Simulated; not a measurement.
# Al₂H₂ (triplet): correlated methods under varied settings at scale of all distances = 0.882, part 2 of 2

Gaussian basis; the settings change from run to run. Earlier steps stand in the parts before.

## (7) CCSDT(Q) on UHF/cc-pVDZ

File in.yaml:

```yaml
crystal:
  periodic: [false, false, false]
  atoms:
    - {symbol: Al, position_ang: [0.000000, 0.000000, 1.014305]}
    - {symbol: Al, position_ang: [0.000000, 0.000000, -1.014305]}
    - {symbol: H, position_ang: [0.000000, 0.000000, 2.403052]}
    - {symbol: H, position_ang: [0.000000, 0.000000, -2.403052]}
basis:
  gaussian: {orbitals: cc-pVDZ}
magnetization: {spin_polarized: true, initial_magnetization: 2}
correlation: {method: ccsdt_q, electrons: outside_noble_gas}
```

Launch:

```console
> dft run in.yaml --threads 1 --pin off --events-out ev --progress --plain --max-ram 2393MiB
```

What it wrote:

```text
Functional definition: HF
  name "HF"
  cite "Fock, Z. Phys. 61, 126 (1930) doi:10.1007/BF01340294"
  parent pbe
  exchange = exact_x
  correlation = 0
829 factors; integrals over basis functions are off by at most 2.5e-7 eV
mean field evaluation 1: about -13193.2198 eV, gradient 7.1e0 eV
mean field evaluation 2: about -13193.2240 eV, gradient 7.1e0 eV
mean field evaluation 4: about -13194.0141 eV, gradient 4.4e-1 eV
mean field evaluation 8: about -13194.0183 eV, gradient 4.8e-4 eV
mean field evaluation 16: about -13194.0183 eV, gradient 1.4e-6 eV
mean field evaluation 32: about -13190.6883 eV, gradient 6.2e-3 eV
mean field -13194.01833683 eV, -484.8712306515 hartree, gradient 1.4e-6 eV, S^2 2.014275; 1 other end points of the search recorded, 0 dependent functions left out
determinant -13194.01833683 eV, -484.8712306515 hartree, with singles and doubles -13197.55251360 eV, -485.0011092525 hartree
determinant -13190.68827042 eV, -484.7488529684 hartree, with singles and doubles -13194.22140449 eV, -484.8786932504 hartree
10 core orbitals not correlated: weight in the atoms' cores, before any rotation towards them, 1.000 or more for the frozen orbitals, at most 0.000 for the correlated occupied ones
reference -13194.01833683 eV, -484.8712306515 hartree; 5, 3 occupied and 31, 33 virtual orbitals, 829 factors
second order -2.71216414 eV of doubles, -0.00000000 eV of singles
cycle   1  -3.29870393 eV  change   -5.9e-1 eV  update   7.3e-2
cycle   2  -3.63057845 eV  change   -3.3e-1 eV  update   3.3e-2
cycle   3  -3.65180883 eV  change   -2.1e-2 eV  update   9.9e-3
cycle   4  -3.65757693 eV  change   -5.8e-3 eV  update   4.1e-3
cycle   5  -3.65768951 eV  change   -1.1e-4 eV  update   1.3e-3
cycle   6  -3.65699909 eV  change    6.9e-4 eV  update   6.5e-4
cycle   7  -3.65718129 eV  change   -1.8e-4 eV  update   2.4e-4
cycle   8  -3.65743481 eV  change   -2.5e-4 eV  update   1.0e-4
cycle   9  -3.65743068 eV  change    4.1e-6 eV  update   4.1e-5
cycle  10  -3.65738797 eV  change    4.3e-5 eV  update   1.5e-5
cycle  11  -3.65738681 eV  change    1.2e-6 eV  update   5.9e-6
cycle  12  -3.65738946 eV  change   -2.6e-6 eV  update   2.8e-6
cycle  13  -3.65739330 eV  change   -3.8e-6 eV  update   9.5e-7
cycle  14  -3.65739368 eV  change   -3.7e-7 eV  update   3.5e-7
perturbative correction -0.00409973 eV, -0.0001506624 hartree
Total energy: -13197.67983023 eV, -485.0057880524 hartree
```

Run time: 9.5 s. Hardware: 1 thread of Arm Neoverse V1, shared host.

From the report: ⟨S²⟩ of the determinant 2.014 (pure triplet: 2.00); correlation -3.6615 eV; T1 0.017; largest double amplitude 0.07.

## (8) MP2 on ROHF/6-31G

Edit in.yaml of step 7 so:

```diff
@@ -8,4 +8,5 @@
 basis:
-  gaussian: {orbitals: cc-pVDZ}
-magnetization: {spin_polarized: true, initial_magnetization: 2}
-correlation: {method: ccsdt_q, electrons: outside_noble_gas}
+  gaussian: {orbitals: 6-31G}
+magnetization: {spin_polarized: false, initial_magnetization: 2}
+correlation: {method: mp2, electrons: valence}
+output: {forces: true}
```

Same command.

What it wrote:

```text
Functional definition: HF
  name "HF"
  cite "Fock, Z. Phys. 61, 126 (1930) doi:10.1007/BF01340294"
  parent pbe
  exchange = exact_x
  correlation = 0
340 factors; integrals over basis functions are off by at most 1.1e-4 eV
mean field evaluation 1: about -13191.5035 eV, gradient 8.3e0 eV
mean field evaluation 2: about -13191.5272 eV, gradient 8.4e0 eV
mean field evaluation 4: about -13192.0633 eV, gradient 3.3e-1 eV
mean field evaluation 8: about -13192.0644 eV, gradient 1.2e-4 eV
mean field -13192.06443715 eV, -484.7994261629 hartree, gradient 1.5e-6 eV, S^2 2.000000; 0 other end points of the search recorded, 0 dependent functions left out
mean field evaluation 16: about -13192.1382 eV, gradient 2.4e-1 eV
10 core orbitals not correlated: weight in the atoms' cores, before any rotation towards them, 1.000 or more for the frozen orbitals, at most 0.000 for the correlated occupied ones
reference -13192.06443715 eV, -484.7994261629 hartree; 5, 3 occupied and 15, 17 virtual orbitals, 340 factors
second order -1.40421423 eV of doubles, -0.03624496 eV of singles
the calculation of the forces begins
Total energy: -13193.50489634 eV, -484.8523620617 hartree
Atom 0 at     0.000000     0.000000     1.014305 Å, force     0.000000     0.000000     2.457998 eV/Å
Atom 1 at     0.000000     0.000000    -1.014305 Å, force     0.000000    -0.000000    -2.457998 eV/Å
Atom 2 at     0.000000     0.000000     2.403052 Å, force    -0.000000     0.000000     4.210887 eV/Å
Atom 3 at     0.000000     0.000000    -2.403052 Å, force    -0.000000     0.000000    -4.210887 eV/Å
Dipole moment:    -0.000000     0.000000    -0.000000 e Å
```

Wall time 0.42 s (1 thread of Arm Neoverse V1, shared host).

## (9) CCSDT(Q) on UHF/6-31G

Edit in.yaml of step 8 so:

```diff
@@ -9,4 +9,4 @@
   gaussian: {orbitals: 6-31G}
-magnetization: {spin_polarized: false, initial_magnetization: 2}
-correlation: {method: mp2, electrons: valence}
-output: {forces: true}
+magnetization: {spin_polarized: true, initial_magnetization: 2}
+correlation: {method: ccsdt_q, electrons: outside_noble_gas}
+accuracy: high
```

The command is unchanged.

What it wrote:

```text
Functional definition: HF
  name "HF"
  cite "Fock, Z. Phys. 61, 126 (1930) doi:10.1007/BF01340294"
  parent pbe
  exchange = exact_x
  correlation = 0
621 factors; integrals over basis functions are off by at most 3.2e-9 eV
mean field evaluation 1: about -13191.5113 eV, gradient 6.1e0 eV
mean field evaluation 2: about -13191.5435 eV, gradient 6.2e0 eV
mean field evaluation 4: about -13192.1330 eV, gradient 5.3e-1 eV
mean field evaluation 8: about -13192.1399 eV, gradient 2.4e-3 eV
mean field evaluation 16: about -13192.1001 eV, gradient 2.4e-1 eV
mean field evaluation 32: about -13189.0929 eV, gradient 7.7e-1 eV
mean field -13192.13990642 eV, -484.8021996074 hartree, gradient 2.3e-8 eV, S^2 2.016348; 1 other end points of the search recorded, 0 dependent functions left out
determinant -13192.13990642 eV, -484.8021996074 hartree, with singles and doubles -13194.08182144 eV, -484.8735636681 hartree
determinant -13189.09184316 eV, -484.6901853486 hartree, with singles and doubles -13190.87557925 eV, -484.7557364408 hartree
10 core orbitals not correlated: weight in the atoms' cores, before any rotation towards them, 1.000 or more for the frozen orbitals, at most 0.000 for the correlated occupied ones
reference -13192.13990642 eV, -484.8021996074 hartree; 5, 3 occupied and 15, 17 virtual orbitals, 621 factors
second order -1.38251565 eV of doubles, -0.00000000 eV of singles
cycle   1  -1.74895926 eV  change   -3.7e-1 eV  update   6.1e-2
cycle   2  -1.97213856 eV  change   -2.2e-1 eV  update   2.8e-2
cycle   3  -1.98938196 eV  change   -1.7e-2 eV  update   8.1e-3
cycle   4  -1.99333432 eV  change   -4.0e-3 eV  update   3.1e-3
cycle   5  -1.99359414 eV  change   -2.6e-4 eV  update   1.3e-3
cycle   6  -1.99343303 eV  change    1.6e-4 eV  update   5.4e-4
cycle   7  -1.99360828 eV  change   -1.8e-4 eV  update   2.3e-4
cycle   8  -1.99369811 eV  change   -9.0e-5 eV  update   6.7e-5
cycle   9  -1.99367156 eV  change    2.7e-5 eV  update   2.6e-5
cycle  10  -1.99366402 eV  change    7.5e-6 eV  update   8.1e-6
cycle  11  -1.99366528 eV  change   -1.3e-6 eV  update   3.8e-6
cycle  12  -1.99366680 eV  change   -1.5e-6 eV  update   1.5e-6
cycle  13  -1.99366785 eV  change   -1.0e-6 eV  update   5.0e-7
cycle  14  -1.99366780 eV  change    4.5e-8 eV  update   2.0e-7
cycle  15  -1.99366760 eV  change    2.0e-7 eV  update   8.3e-8
cycle  16  -1.99366761 eV  change   -7.0e-9 eV  update   2.9e-8
cycle  17  -1.99366759 eV  change    1.3e-8 eV  update   1.8e-8
cycle  18  -1.99366760 eV  change   -8.2e-9 eV  update   1.6e-8
cycle  19  -1.99366761 eV  change   -2.8e-9 eV  update   6.0e-9
cycle  20  -1.99366761 eV  change   -1.4e-9 eV  update   2.2e-9
cycle  21  -1.99366761 eV  change  -1.7e-10 eV  update  6.9e-10
perturbative correction -0.00215364 eV, -0.0000791449 hartree
Total energy: -13194.13572767 eV, -484.8755446854 hartree
```

Run time: 3.6 s. Hardware: 1 thread of Arm Neoverse V1, shared host.

From the report: ⟨S²⟩ of the determinant 2.016 (pure triplet: 2.00); correlation -1.9958 eV; T1 0.012; largest double amplitude 0.09.

## (10) BCCD on ROHF/def2-mTZVP

Edit in.yaml of step 9 so:

```diff
@@ -8,5 +8,5 @@
 basis:
-  gaussian: {orbitals: 6-31G}
-magnetization: {spin_polarized: true, initial_magnetization: 2}
-correlation: {method: ccsdt_q, electrons: outside_noble_gas}
-accuracy: high
+  gaussian: {orbitals: def2-mTZVP, fitting: {mean_field: def2-universal-jkfit}}
+magnetization: {spin_polarized: false, initial_magnetization: 2}
+correlation: {method: bccd, electrons: valence}
+scf: {omitted_lower_state_checks: [cluster_reference]}
```

The command is unchanged.

What it wrote:

```text
Functional definition: HF
  name "HF"
  cite "Fock, Z. Phys. 61, 126 (1930) doi:10.1007/BF01340294"
  parent pbe
  exchange = exact_x
  correlation = 0
these checks for a lower state are left out or cut short: cluster_reference
292 factors; integrals over basis functions are off by at most 4.5e-1 eV
mean field evaluation 1: about -13193.0625 eV, gradient 9.8e0 eV
mean field evaluation 2: about -13193.7022 eV, gradient 2.9e0 eV
mean field evaluation 4: about -13193.7560 eV, gradient 7.9e-2 eV
mean field -13193.75604948 eV, -484.8615917692 hartree, gradient 1.3e-6 eV, S^2 2.000000; 0 other end points of the search recorded, 0 dependent functions left out
10 core orbitals not correlated: weight in the atoms' cores, before any rotation towards them, 1.000 or more for the frozen orbitals, at most 0.000 for the correlated occupied ones
reference -13193.75604948 eV, -484.8615917692 hartree; 5, 3 occupied and 35, 37 virtual orbitals, 292 factors
second order -2.13215718 eV of doubles, -0.03740989 eV of singles
cycle   1  -2.63186324 eV  change   -4.6e-1 eV  update   6.2e-2
cycle   2  -2.81768419 eV  change   -1.9e-1 eV  update   2.4e-2
cycle   3  -2.82335265 eV  change   -5.7e-3 eV  update   6.4e-3
cycle   4  -2.82250795 eV  change    8.4e-4 eV  update   1.7e-3
cycle   5  -2.82214246 eV  change    3.7e-4 eV  update   5.9e-4
cycle   6  -2.82205225 eV  change    9.0e-5 eV  update   1.7e-4
cycle   7  -2.82208963 eV  change   -3.7e-5 eV  update   5.9e-5
cycle   8  -2.82211667 eV  change   -2.7e-5 eV  update   1.7e-5
cycle   9  -2.82211147 eV  change    5.2e-6 eV  update   5.0e-6
Total energy: -13196.57816094 eV, -484.9653024527 hartree
Checks for a lower state left out: cluster_reference
```

It took 0.84 s on 1 thread of Arm Neoverse V1, shared host.

From the report: correlation -2.8221 eV; largest double amplitude 0.07.

## (11) The runs in one table

Where basis and cores are those of an earlier FCI/6-31G run (-13194.1366 eV), and the state is the same kind, the miss against it is given.

```csv
level,correlated,functions,energy (eV),from FCI (meV),time
FCI/STO-3G,outside noble gas,20,-13034.8382,,1.1 s
CCSD on UHF/6-31G,outside noble gas,30,-13194.0816,55.0,0.78 s
"CASSCF(4,6)/cc-pVDZ",,46,-13194.4120,,0.42 s
CCSDT on UHF/6-31G,outside noble gas,30,-13194.1335,3.1,3.8 s
CISDT/6-31G,outside noble gas,30,-13194.0608,75.8,3.2 s
CCSDT(Q) on UHF/cc-pVDZ,outside noble gas,46,-13197.6798,,9.5 s
MP2 on ROHF/6-31G,valence,30,-13193.5049,631.7,0.42 s
CCSDT(Q) on UHF/6-31G,outside noble gas,30,-13194.1357,0.9,3.6 s
BCCD on ROHF/def2-mTZVP,valence,50,-13196.5782,,0.84 s
```

## (12) Results

The summary covers parts 1 to 2.

```
quantity                           value
    runs                               9
quickest     CASSCF(4,6)/cc-pVDZ, 0.42 s
 slowest  CCSDT(Q) on UHF/cc-pVDZ, 9.5 s
```

Total energies in different bases, with other cores or another treatment of relativity can't be set against each other. CCSDT(Q) on UHF/cc-pVDZ took 23 times as long as CASSCF(4,6)/cc-pVDZ; the jobs differ in more than the method. Among the correlated runs with a miss given, it spans +1 to +632 meV.
